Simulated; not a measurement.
Values for one crystal, relaxed and computed with LDA (plane waves, PAW); other levels are named.

| Quantity | Result |
|---|---|
| Volume per atom | 24.21 Å³ |
| Electronic character | no gap, with almost no states at the Fermi level (zero-gap or semimetallic) |
| Zone-centre stability | no imaginary mode at Γ |
| Highest zone-centre frequency | 264 cm^-1 |
| Bulk modulus (Birch–Murnaghan fit) | 65.6 GPa |
| Formation energy from the elements (no fitted shifts) | -4.9 kJ/mol-atom |
| Pressure derivative B′ | 4.6 |

Question: Which compound is it?
A. CdGeAs2, chalcopyrite
B. NbAs, I4_1md (Nb on 4a, As on 4a)
C. GePd, P6/mmm (Pd on 3f, Ge on 1a, Ge on 2d)
D. Ta5As4, I4/m (Ta on 2a, As on 8h, Ta on 8h)

Answer: A, CdGeAs2, chalcopyrite

Space group I-42d (chalcopyrite). The LDA relaxation kept the symmetry of its start. The measured gap is 0.57 eV (direct; temperature not stated; as given in Sergey N. Rashkeev, Sukit Limpijumnong, Walter R. L. Lambrecht, Physical review. B, Condensed matter (1999), arXiv:cond-mat/9809378), which this level misses. As this level gives no gap, phonon frequencies hold no LO–TO term and depend on the k-mesh and smearing (Fermi–Dirac, 0.1 eV here). The references are the lowest solids computed at this level, not always the standard phases. Scalar-relativistic: spin–orbit coupling is off unless named, which matters more the heavier the elements.

Potentials: the later of the program's two PAW sets.
